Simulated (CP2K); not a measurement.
# B3LYP/6-31G(d) (spherical functions) run of CH2ClF (SMILES FCCl)

Aim: the energy of CH2ClF. 

The calculation is run with CP2K 2026.2.

1 further run of the same task is left out (set aside as unsound or not needed).

**1. The molecule**

The species is CH2ClF (5 atoms), meant as a singlet with charge 0. SMILES: `FCCl`. Geometry: relaxed at PBE0-D4/def2-TZVP.

Bond lengths: F1–C2 1.355 Å, C2–Cl3 1.766 Å, C2–H4 1.089 Å, C2–H5 1.089 Å. Angles: F1–C2–Cl3 110.5°, F1–C2–H4 109.3°, F1–C2–H5 109.3°, Cl3–C2–H4 107.8°, Cl3–C2–H5 107.8°, H4–C2–H5 112.3°.

**2. A single-point energy at B3LYP/6-31G(d) (spherical functions)**

job.inp

```
&GLOBAL
    PROJECT job
    RUN_TYPE ENERGY
    PRINT_LEVEL MEDIUM
&END
&FORCE_EVAL
    METHOD QUICKSTEP
    &DFT
        BASIS_SET_FILE_NAME ./6_31gs.basis
        POTENTIAL_FILE_NAME POTENTIAL
        CHARGE 0
        MULTIPLICITY 1
        &QS
            METHOD GAPW
            EPS_DEFAULT 1.0E-10
        &END
        &MGRID
            CUTOFF 280
            REL_CUTOFF 50
            NGRIDS 4
        &END
        &POISSON
            PERIODIC NONE
            POISSON_SOLVER WAVELET
        &END
        &SCF
            SCF_GUESS ATOMIC
            EPS_SCF 1.0E-06
            MAX_SCF 30
            &OT ON
                MINIMIZER CG
                PRECONDITIONER FULL_SINGLE_INVERSE
            &END
            &OUTER_SCF
                EPS_SCF 1.0E-06
                MAX_SCF 5
            &END
        &END
        &XC
            &XC_FUNCTIONAL
                &HYB_GGA_XC_B3LYP
                &END
            &END
            &HF
                FRACTION 0.2
                &SCREENING
                    EPS_SCHWARZ 1.0E-10
                    SCREEN_ON_INITIAL_P F
                &END
                &INTERACTION_POTENTIAL
                    POTENTIAL_TYPE COULOMB
                &END
                &MEMORY
                    MAX_MEMORY 1050
                &END
            &END
        &END
        &PRINT
            &MOMENTS
                PERIODIC F
                REFERENCE COM
                MAX_MOMENT 1
            &END
            &MO_CUBES
                NLUMO 5
                NHOMO -1
                WRITE_CUBE F
            &END
            &LOWDIN ON
            &END
            &HIRSHFELD OFF
            &END
            &MO_MOLDEN ON
                NDIGITS 8
                NLUMO 5
            &END
        &END
    &END
    &SUBSYS
        &CELL
            ABC [angstrom] 12.1 12.1 12.1
            PERIODIC NONE
        &END
        &COORD
            F     -0.970450     0.560520     0.766500
            C      0.083560     0.089320     0.058070
            Cl    -0.422970    -1.232890    -0.998060
            H      0.832130    -0.302600     0.745580
            H      0.477720     0.885670    -0.572080
        &END
        &TOPOLOGY
            &CENTER_COORDINATES
            &END
        &END
        &KIND F
            BASIS_SET 6-31Gs
            POTENTIAL ALL
            LEBEDEV_GRID 194
            RADIAL_GRID 100
        &END
        &KIND C
            BASIS_SET 6-31Gs
            POTENTIAL ALL
            LEBEDEV_GRID 194
            RADIAL_GRID 100
        &END
        &KIND Cl
            BASIS_SET 6-31Gs
            POTENTIAL ALL
            LEBEDEV_GRID 194
            RADIAL_GRID 100
        &END
        &KIND H
            BASIS_SET 6-31Gs
            POTENTIAL ALL
            LEBEDEV_GRID 194
            RADIAL_GRID 100
        &END
    &END
&END
```

Run with:

```console
$ OMP_NUM_THREADS=1 cp2k.psmp job.inp > job.out
```

What values should one expect? Wanted: total energy; dipole moment; HOMO energy; LUMO energy; HOMO–LUMO gap.

Answer, from the run:

At B3LYP/6-31G* (spherical functions):

```
     quantity          value
 total energy  -599.32583 Eh
dipole moment         1.85 D
  HOMO energy       -8.41 eV
  LUMO energy        0.75 eV
HOMO–LUMO gap        9.16 eV
```

**Reading.** Experiment gives 1.82 D for the dipole moment (NIST CCCBDB), so the computed value is 0.03 D (1.6 %) too high.

**Sources of the measured values.**

From NIST CCCBDB, for the gas: dipole moment 1.82 D.

The CP2K run behind this (5 atoms in its input) took 7.4 min (wall time) on one thread of Arm Neoverse V1. The host was shared, so the time is rough.
